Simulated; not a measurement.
Chalcopyrite ZnGeP2 was calculated with r²SCANh (PAW).

Settings: plane-wave cutoff 520 eV, 6×6×6 k mesh, Fermi–Dirac smearing 0.01 eV, scalar-relativistic PAW data made under PBE.

Cell (measured lattice):

ZnGeP$_{2}$ has the tetragonal space group I-42d (No. 122), the chalcopyrite structure, Pearson symbol tI16. Cell: a = b = 5.4600 Å, c = 10.7100 Å, α = β = γ = 90.00°. Zn on 4a is coordinated by 4 P at 2.356 Å (tetrahedral). Ge on 4b has 4 P at 2.342 Å (tetrahedral). P on 8d sees 2 Ge at 2.342 Å and 2 Zn at 2.356 Å (tetrahedral). (Neighbours: up to the widest gap in distance over summed covalent radii, below 1.35, at either atom; cation-cation and far metal-metal contacts left out.)
(The calculation used a cell of 8 atoms; values per cell refer to that cell.)

Task: Predict the band gap and smallest direct gap on the k points sampled.

Result: 
band gap: 1.87 eV (indirect)
smallest direct gap on the k points sampled: 2.04 eV

Measured, for comparison: band gap 2.05 eV (temperature not stated, no zero-point or thermal correction, pseudodirect, our sources range from 1.80 to 2.20; as tabulated in Rashkeev et al. (1999), arXiv:cond-mat/9809378).

Note: cell and atoms aren't relaxed at this level (largest force component 0.25 eV/Å, pressure -0.6 GPa).

Spin–orbit coupling is not included.

The computed numbers hold no vibrational or temperature effects.
